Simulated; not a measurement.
For rock-salt LiI, PBEsol (plane waves, PAW) gives:

| Quantity | Value |
|---|---|
| lattice parameter a | 5.902 Å |
| bulk modulus B0 | 22.6 GPa |
| band gap at the measured cell | 4.12 eV |

Task: What does r²SCAN+SOC (plane waves, PAW) give for the same quantities?

Result: 
- lattice constant a: 6.021 Å (increases by 2.0 %)
- bulk modulus: 20.7 GPa (drops by 8.4 %)
- band gap at the measured cell: 4.66 eV (grows by 0.54 eV)

For comparison: bulk modulus 24 GPa (measured, 0 K, extrapolated to 0 K; as tabulated in Doll and Stoll (1998), arXiv:cond-mat/9801031); band gap 6.4 eV (measured, temperature not stated, no zero-point or thermal correction, sources range from 6.10 to 6.40; as tabulated in Aguado et al. (1998), arXiv:cond-mat/9809176).

Changes are worked out from the printed values.

Unless a cell is named, each level is at its own relaxed cell (PBEsol 25.70, r²SCAN+SOC 27.29 Å³/atom).

Spin–orbit coupling is included only where a level's name says +SOC; with heavier elements it mostly lowers gaps and can invert bands. Density-functional gaps are differences of (generalised) Kohn–Sham levels.

The program's density-functional and Hartree–Fock values are scalar-relativistic unless marked +SOC, with PAW data made under PBE.
